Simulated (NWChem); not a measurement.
**CH3F (SMILES CF) at HF/3-21G**

Wanted: energy and forces of CH3F. 

The results are computed with NWChem 7.3.0.

**Measured values to compare with.**

From NIST CCCBDB, for the gas: dipole moment 1.85 D.

How close the calculation comes is told below.

**1. Starting point**

CH3F has 5 atoms, charge 0, and is taken as a singlet. SMILES: `CF`. Geometry: relaxed at PBE0-D4/def2-TZVP.

Bond lengths: C1–F2 1.376 Å, C1–H3 1.092 Å, C1–H4 1.092 Å, C1–H5 1.092 Å. Angles: F2–C1–H3 109.1°, F2–C1–H4 109.1°, F2–C1–H5 109.1°, H3–C1–H4 109.9°, H3–C1–H5 109.9°, H4–C1–H5 109.9°.

**2. Energy and forces at HF/3-21G**

Contents of ch3f.nw:

```
start ch3f
title "CH3F hf"
memory stack 880 mb heap 220 mb global 1100 mb
charge 0
geometry units angstroms noautosym nocenter noautoz
  C     -0.050700     0.032900     0.007800
  F      1.094100    -0.710500    -0.168600
  H     -0.918700    -0.626900    -0.058000
  H     -0.104800     0.796000    -0.772000
  H     -0.019800     0.508500     0.990700
end
basis spherical bse
  * library 3-21G
end
scf
  thresh 1e-08
  maxiter 80
end
task scf gradient
```

On the command line:

```console
$ nwchem ch3f.nw > ch3f.out
```

What it wrote:

```text
[...]
  functions       =    24
[...]
  wavefunction    = RHF
[...]
         Total SCF energy =   -138.280924338368
      One-electron energy =   -265.648178549160
      Two-electron energy =     89.916001442496
 Nuclear repulsion energy =     37.451252768295
        Time for solution =      0.1s
[...]
                         RHF ENERGY GRADIENTS
    atom               coordinates                        gradient
                 x          y          z           x          y          z
   1 C      -0.095809   0.062172   0.014740    0.019572  -0.012784  -0.003006
   2 F       2.067549  -1.342650  -0.318608   -0.019670   0.012773   0.003035
   3 H      -1.736091  -1.184669  -0.109604   -0.004944  -0.007454  -0.000982
   4 H      -0.198043   1.504222  -1.458868    0.002143   0.005001  -0.007249
   5 H      -0.037417   0.960926   1.872152    0.002898   0.002465   0.008201
[...]
```

It took 0.68 s on 1 thread of AMD EPYC 9R45 (Zen 5), shared host; peak memory 0.1 GiB.

**3. What came out**

At HF/3-21G:

| quantity | value |
| --- | --- |
| total energy | -138.28092 Eh |
| dipole moment | 2.23 D |
| HOMO energy | -13.94 eV |
| LUMO energy | 7.51 eV |
| HOMO–LUMO gap | 21.45 eV |
| largest force on an atom | 1.216 eV/Å |

In words: The largest force is 1.22 eV/Å: the shape isn't a stationary point for this species at this level. The measured dipole moment is 1.85 D (NIST CCCBDB); the computed value is 0.38 D (20 %) too high.
